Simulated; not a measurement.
Problem. CdIn$_{2}$Te$_{4}$ in space group I-4 (No. 82; Cd on 2a, In on 2b, In on 2d, Te on 8g) is relaxed with the unnamed program at the r²SCAN level (PAW). What lattice parameters of the conventional cell result?

Solution. a = 6.361 Å, c = 12.581 Å.

Problem. Give the free coordinates with the occupied sites.

Solution. In one choice of origin and axes:

| atom | site | symmetry | x | y | z |
|---|---|---|---|---|---|
| Cd | 2a | -4.. | 0.0000 | 0.0000 | 0.0000 |
| In | 2b | -4.. | 0.0000 | 0.0000 | 0.5000 |
| In | 2d | -4.. | 0.5000 | 0.0000 | 0.2500 |
| Te | 8g | 1 | 0.2273 | 0.2678 | 0.3639 |

Problem. Is it a metal or does it have a gap at this level?

Solution. A gap of 1.35 eV, direct.

Measured, for comparison: gap (eV) 1.26 [temperature not stated; as given in Sangtae Kim, Miso Lee, Changho Hong et al., Scientific Data (2020), doi:10.1038/s41597-020-00723-8] against 1.35 (no spin–orbit coupling). The calculation is for a static lattice.

The first step of the workflow began from a Materials Project structure, measured or hypothetical; the Crystallography Open Database files this formula in space group No. 82, but the cells were not matched. Its standing as an ambient phase is unchecked. The cell was relaxed with r²SCAN under the symmetry of its start; whether a distortion lowers the energy is not shown. Spin–orbit coupling is left out wherever it is not named.

Potentials: the later of the program's two PAW sets.
